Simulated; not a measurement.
# The phosphorus atom (quartet): density functionals in def2-SVPD, part 2 of 2

Gaussian basis; def2-SVPD, all electrons in the functionals, frozen cores in the correlation of double hybrids and RPA. The steps go on from the part before.

### Step 15. wB97M-V (unrestricted)

in.yaml reads:

```yaml
crystal:
  periodic: [false, false, false]
  atoms:
    - {symbol: P, position_ang: [0.000000, 0.000000, 0.000000]}
basis:
  gaussian: {orbitals: def2-SVPD}
magnetization: {spin_polarized: true, initial_magnetization: 3}
hamiltonian: {xc: {name: wB97M-V}}
output: {orbitals: {seedname: orbitals}}
```

Started as:

```bash
$ dft run in.yaml --threads 1 --pin off --events-out ev --progress --plain --max-ram 2393MiB
```

The program printed:

```text
Functional definition: wB97M-V
  name "wB97M-V"
  cite "Mardirossian & Head-Gordon, J. Chem. Phys. 144, 214110 (2016) doi:10.1063/1.4952647"
  cite "Becke, J. Chem. Phys. 107, 8554 (1997) doi:10.1063/1.475007"
  cite "Vydrov & Van Voorhis, J. Chem. Phys. 133, 244103 (2010) doi:10.1063/1.3521275"
  # Of w^i u^j: cxij and so on, Table III.
  parameter omega = 0.3/bohr
  parameter cx = 0.15
  parameter cx01 = 1.007
  parameter cx10 = 0.259
  parameter css00 = 0.443
  parameter css04 = -1.437
  parameter css10 = -4.535
  parameter css20 = -3.390
  parameter css43 = 4.278
  parameter cos00 = 1.000
  parameter cos10 = 1.358
  parameter cos20 = 2.924
  parameter cos21 = -8.812
  parameter cos60 = -1.390
  parameter cos61 = 9.142
  parameter b = 6.0
  parameter c = 0.01
  gx(w, u) = 1 - cx + cx01*u + cx10*w
  gss(w, u) = css00 + css04*u^4 + css10*w + css20*w^2 + css43*w^4*u^3
  gos(w, u) = cos00 + cos10*w + (cos20 + cos21*u)*w^2 + (cos60 + cos61*u)*w^6
  exchange = spin_sum(e_x_unif_sr(omega)*gx(b97_w, b97_u_x)) + cx*exact_x_sr(omega) + exact_x_lr(omega)
  correlation = spin_sum(e_c_pw_mod_same_spin*gss(b97_w, b97_u_same))
      + integral(e_c_pw_mod_opposite_spin*gos(b97_w_opposite, b97_u_opposite)) + vv10(b, c)
132 factors; integrals over basis functions are off by at most 6.1e-5 eV
56 factors; integrals over basis functions are off by at most 2.3e-4 eV
mean field evaluation 1: about -9282.5447 eV, gradient 1.5e0 eV
mean field evaluation 2: about -9282.5634 eV, gradient 3.7e-1 eV
mean field evaluation 4: about -9282.5646 eV, gradient 9.1e-2 eV
mean field evaluation 8: about -9282.5647 eV, gradient 1.3e-4 eV
mean field -9282.56473719 eV, -341.1279621433 hartree, gradient 5.9e-6 eV, S^2 3.750230; 0 other end points of the search recorded, 0 dependent functions left out
reference -9282.56476374 eV, -341.1279631191 hartree; 9, 6 occupied and 15, 18 virtual orbitals, 132 factors
Total energy: -9282.56476374 eV, -341.1279631191 hartree
```

Wall time 0.84 s (1 thread of Arm Neoverse V2, shared host).

From the report: ⟨S²⟩ of the determinant 3.750 (pure quartet: 3.75).

### Step 16. HSE06 (unrestricted)

in.yaml: that of step 15 with these lines changed.

```diff
@@ -7,3 +7,2 @@
 magnetization: {spin_polarized: true, initial_magnetization: 3}
-hamiltonian: {xc: {name: wB97M-V}}
-output: {orbitals: {seedname: orbitals}}
+hamiltonian: {xc: {name: HSE06}}
```

The command is unchanged.

The program printed:

```text
Functional definition: HSE06
  name "HSE06"
  cite "Heyd, Scuseria & Ernzerhof, J. Chem. Phys. 118, 8207 (2003) doi:10.1063/1.1564060"
  cite "Krukau, Vydrov, Izmaylov & Scuseria, J. Chem. Phys. 125, 224106 (2006) doi:10.1063/1.2404663"
  cite "Heyd & Scuseria, J. Chem. Phys. 120, 7274 (2004) doi:10.1063/1.1668634"
  cite "Ernzerhof & Perdew, J. Chem. Phys. 109, 3313 (1998) doi:10.1063/1.476928"
  cite "Perdew, Burke & Ernzerhof, Phys. Rev. Lett. 77, 3865 (1996) doi:10.1103/PhysRevLett.77.3865"
  parent pbe
  parameter a = 0.25
  parameter omega = 0.11/bohr
  # The whole range is PBE's own exchange, as in plane waves. The composition of these papers is wPBEh.
  exchange = pbe_x - a*pbe_x_sr(omega) + a*exact_x_sr(omega)
  correlation = pbe_c
132 factors; integrals over basis functions are off by at most 6.1e-5 eV
19 factors; integrals over basis functions are off by at most 6.6e-5 eV
mean field evaluation 1: about -9279.4665 eV, gradient 2.1e0 eV
mean field evaluation 2: about -9279.4979 eV, gradient 7.8e-1 eV
mean field evaluation 4: about -9279.5022 eV, gradient 4.8e-2 eV
mean field evaluation 8: about -9279.5022 eV, gradient 2.8e-6 eV
mean field -9279.50220934 eV, -341.0154163207 hartree, gradient 2.8e-6 eV, S^2 3.750405; 0 other end points of the search recorded, 0 dependent functions left out
reference -9279.50222694 eV, -341.0154169676 hartree; 9, 6 occupied and 15, 18 virtual orbitals, 132 factors
Total energy: -9279.50222694 eV, -341.0154169676 hartree
```

It took 0.33 s on 1 thread of Arm Neoverse V2, shared host.

From the report: ⟨S²⟩ of the determinant 3.750 (pure quartet: 3.75).

### Step 17. B2PLYP (unrestricted)

in.yaml: that of step 16 with these lines changed.

```diff
@@ -7,2 +7,3 @@
 magnetization: {spin_polarized: true, initial_magnetization: 3}
-hamiltonian: {xc: {name: HSE06}}
+hamiltonian: {xc: {name: B2PLYP}}
+correlation: {electrons: outside_noble_gas}
```

Launched as before.

The program printed:

```text
Functional definition: B2PLYP
  name "B2PLYP"
  cite "Grimme, J. Chem. Phys. 124, 034108 (2006) doi:10.1063/1.2148954"
  cite "Becke, Phys. Rev. A 38, 3098 (1988) doi:10.1103/PhysRevA.38.3098"
  cite "Lee, Yang & Parr, Phys. Rev. B 37, 785 (1988) doi:10.1103/PhysRevB.37.785"
  parameter a = 0.53
  parameter c = 0.27
  exchange = (1 - a)*b88_x + a*exact_x
  correlation = (1 - c)*lyp_c + c*(mp2_os + mp2_ss)
132 factors; integrals over basis functions are off by at most 6.1e-5 eV
mean field evaluation 1: about -9279.1427 eV, gradient 1.9e0 eV
mean field evaluation 2: about -9279.1461 eV, gradient 1.8e0 eV
mean field evaluation 4: about -9279.1742 eV, gradient 9.8e-2 eV
mean field evaluation 8: about -9279.1743 eV, gradient 2.4e-5 eV
mean field -9279.17430574 eV, -341.0033660858 hartree, gradient 5.0e-7 eV, S^2 3.750712; 0 other end points of the search recorded, 0 dependent functions left out
5 core orbitals not correlated: weight in the atoms' cores, before any rotation towards them, 1.000 or more for the frozen orbitals, at most 0.000 for the correlated occupied ones
reference -9279.17439489 eV, -341.0033693618 hartree; 4, 1 occupied and 15, 18 virtual orbitals, 132 factors
second order -2.29603853 eV of doubles, -0.00000000 eV of singles
Total energy: -9279.79432529 eV, -341.0261513840 hartree
```

It took 0.3 s on 1 thread of Arm Neoverse V2, shared host.

From the report: ⟨S²⟩ of the determinant 3.751 (pure quartet: 3.75).

### Step 18. PBE-QIDH (unrestricted)

in.yaml: that of step 17 with these lines changed.

```diff
@@ -7,3 +7,3 @@
 magnetization: {spin_polarized: true, initial_magnetization: 3}
-hamiltonian: {xc: {name: B2PLYP}}
+hamiltonian: {xc: {name: PBE-QIDH}}
 correlation: {electrons: outside_noble_gas}
```

Launched as before.

The program printed:

```text
Functional definition: PBE-QIDH
  name "PBE-QIDH"
  cite "Brémond, Sancho-García, Pérez-Jiménez & Adamo, J. Chem. Phys. 141, 031101 (2014) doi:10.1063/1.4890314"
  cite "Perdew, Burke & Ernzerhof, Phys. Rev. Lett. 77, 3865 (1996) doi:10.1103/PhysRevLett.77.3865"
  parameter a = 3^(-1/3)
  parameter c = 1/3
  exchange = (1 - a)*pbe_x + a*exact_x
  correlation = (1 - c)*pbe_c + c*(mp2_os + mp2_ss)
132 factors; integrals over basis functions are off by at most 6.1e-5 eV
mean field evaluation 1: about -9276.5063 eV, gradient 2.1e0 eV
mean field evaluation 2: about -9276.5097 eV, gradient 2.1e0 eV
mean field evaluation 4: about -9276.5512 eV, gradient 8.9e-2 eV
mean field evaluation 8: about -9276.5513 eV, gradient 2.3e-5 eV
mean field -9276.55130461 eV, -340.9069725722 hartree, gradient 1.2e-6 eV, S^2 3.750457; 0 other end points of the search recorded, 0 dependent functions left out
5 core orbitals not correlated: weight in the atoms' cores, before any rotation towards them, 1.000 or more for the frozen orbitals, at most 0.000 for the correlated occupied ones
reference -9276.55130974 eV, -340.9069727606 hartree; 4, 1 occupied and 15, 18 virtual orbitals, 132 factors
second order -2.10928733 eV of doubles, -0.00000000 eV of singles
Total energy: -9277.25440552 eV, -340.9328110539 hartree
```

It took 0.27 s on 1 thread of Arm Neoverse V2, shared host.

From the report: ⟨S²⟩ of the determinant 3.750 (pure quartet: 3.75).

### Step 19. RPA-PBE

in.yaml reads:

```yaml
crystal:
  periodic: [false, false, false]
  atoms:
    - {symbol: P, position_ang: [0.000000, 0.000000, 0.000000]}
basis:
  gaussian: {orbitals: def2-SVPD}
magnetization: {spin_polarized: true, initial_magnetization: 3}
hamiltonian: {xc: {name: PBE}}
correlation: {method: rpa, electrons: outside_noble_gas}
```

Launched as before.

The program printed:

```text
Functional definition: PBE
  name "PBE"
  cite "Perdew, Burke & Ernzerhof, Phys. Rev. Lett. 77, 3865 (1996) doi:10.1103/PhysRevLett.77.3865"
  parent pbe
  parameter kappa = 0.804
  parameter beta = 0.06672455060314922
  exchange = pbe_x(kappa = kappa, mu = beta*pi^2/3)
  correlation = pbe_c(beta = beta)
132 factors; integrals over basis functions are off by at most 6.1e-5 eV
mean field evaluation 1: about -9278.7304 eV, gradient 2.5e0 eV
mean field evaluation 2: about -9278.7305 eV, gradient 2.5e0 eV
mean field evaluation 4: about -9278.7825 eV, gradient 3.9e-2 eV
mean field evaluation 8: about -9278.7825 eV, gradient 3.7e-5 eV
mean field -9278.78250177 eV, -340.9889675554 hartree, gradient 7.5e-7 eV, S^2 3.750441; 0 other end points of the search recorded, 0 dependent functions left out
5 core orbitals not correlated: weight in the atoms' cores, before any rotation towards them, 1.000 or more for the frozen orbitals, at most 0.000 for the correlated occupied ones
reference -9268.05225269 eV, -340.5946381749 hartree; 4, 1 occupied and 15, 18 virtual orbitals, 132 factors
Total energy: -9271.73626549 eV, -340.7300231482 hartree
```

Wall time 0.27 s (1 thread of Arm Neoverse V2, shared host).

From the report: ⟨S²⟩ of the determinant 3.750 (pure quartet: 3.75).

### Step 20. Side by side

```
functional  energy (eV)   ⟨S²⟩    time
     SPW92   -9248.2911  3.751  0.15 s
       PBE   -9278.7825  3.750  0.24 s
      BLYP   -9283.1344  3.751   0.3 s
    revPBE   -9281.4540  3.751  0.21 s
    r2SCAN   -9282.5348  3.750  0.75 s
    B97M-V   -9280.6296  3.753  0.75 s
      PBE0   -9279.6917  3.750  0.24 s
     B3LYP   -9283.6266  3.751  0.27 s
   r2SCANh   -9282.5277  3.750  0.72 s
   r2SCAN0   -9282.5184  3.750  0.69 s
     BHLYP   -9283.3277  3.751  0.27 s
 CAM-B3LYP   -9283.3476  3.750   0.3 s
   wB97X-V   -9281.4973  3.750  0.81 s
   wB97M-V   -9282.5648  3.750  0.84 s
     HSE06   -9279.5022  3.750  0.33 s
    B2PLYP   -9279.7943  3.751   0.3 s
  PBE-QIDH   -9277.2544  3.750  0.27 s
   RPA-PBE   -9271.7363  3.750  0.27 s
```

Orbital levels of the runs that wrote orbitals: PBE HOMO -6.06, LUMO -3.42 eV; PBE0 HOMO -7.37, LUMO -2.36 eV; wB97M-V HOMO -9.20, LUMO -0.34 eV.

### Step 21. Summary of results

The summary covers parts 1 to 2.

```
                quantity                         value
spread of total energies                       35.3 eV
       quickest, slowest  SPW92 0.15 s, wB97M-V 0.84 s
```

**Reading.** Total energies of different functionals can't be ranked; only differences within one functional count. These atomic energies are the zero for atomisation energies at the same level.
